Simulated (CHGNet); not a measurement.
# Chalcopyrite ZnGeP₂

Computed with the machine-learned potential CHGNet-r²SCAN (trained on r²SCAN data).

Cell (relaxed at this level):

```xyz
8
Lattice="-2.7228 2.7228 5.3643 2.7228 -2.7228 5.3643 2.7228 2.7228 -5.3643" Properties=species:S:1:pos:R:3 pbc="T T T"
Zn     0.0000     0.0000     0.0000
Zn     0.0000     2.7228     2.6821
Ge     0.0000     0.0000     5.3643
Ge     2.7228     0.0000     2.6821
P      1.3185     1.3614     6.7053
P      1.3614    -1.3185     4.0232
P      1.4044     1.3614     1.3411
P      1.3614     4.0413    -1.3411
```

```json
{
 "lattice_constant_a": "5.446 Å",
 "lattice_parameter_c": "10.729 Å"
}
```

Measured, for comparison: lattice constant a 5.463 Å, lattice parameter c 10.74 Å (temperature not stated, no zero-point or thermal correction; as tabulated in Rashkeev et al. (1999), arXiv:cond-mat/9809378). Computed (rounded) less measured: lattice constant a -0.3 %, lattice parameter c -0.1 %. A static lattice is as a rule a little smaller and stiffer than an uncorrected measurement, which can account for part of this.

A machine-learned potential is trained on density-functional data: it inherits that level's misses and adds fitting errors of its own.
